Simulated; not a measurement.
P:
```
CELL_PARAMETERS angstrom
      1.66152    -5.09918     0.00000
      1.66152     5.09918     0.00000
      0.00000     0.00000     4.16017
ATOMIC_POSITIONS crystal
  P  0.39361 0.60639 0.57170
  P  0.60639 0.39361 0.42830
  P  0.89361 0.10639 0.92830
  P  0.10639 0.89361 0.07170
```

Relaxed with PBE+D3(BJ). Special points in fractions of this cell's reciprocal vectors: Γ (0.000, 0.000, 0.000); Y (-0.500, 0.500, 0.000); C0 (-0.277, 0.723, 0.000); Σ0 (0.277, 0.277, 0.000); Z (0.000, 0.000, 0.500); A0 (0.277, 0.277, 0.500); E0 (-0.277, 0.723, 0.500); T (-0.500, 0.500, 0.500); S (0.000, 0.500, 0.000); R (0.000, 0.500, 0.500).

Problem. List the band energies nearest the Fermi level at these points for DFT-PBE+D3(BJ) with PAW potentials.

Solution. In eV from the Fermi level; about four levels below and three above (degenerate sets whole), none deeper than 8.9 eV; points with the same levels are listed once.

| k | below | above |
|---|---|---|
| Γ | -4.12 -2.89 -2.70 -1.38 | 1.02 1.21 1.86 |
| Y | -4.40 -2.20 -1.84 -0.40 | 0.45 0.63 2.42 |
| C0 | -3.67 -3.22 -2.84 -2.12 | 0.55 0.62 1.21 |
| Z | -3.12 -3.12 -0.88 -0.88 | 1.44 1.44 2.18 2.18 |
| A0 | -4.71 -4.71 -2.15 -2.15 | 2.03 2.03 4.09 4.09 |
| T | -2.44 -2.44 -1.26 -1.26 | 1.29 1.29 2.71 2.71 |
| S | -3.22 -3.22 -2.66 -2.66 | 0.78 0.78 1.07 1.07 |
| R | -5.78 -5.78 -2.12 -2.12 | 1.58 1.58 4.74 4.74 |

Space group Cmce (black phosphorus). Symmetry was held in the PBE+D3(BJ) relaxation. The measured gap is 0.35 eV (temperature not stated; as given in arXiv:1807.05623), which this level misses. The Fermi level of a semimetal is unsure by some 0.05 eV on such meshes.

Potentials: the later of the program's two PAW sets.
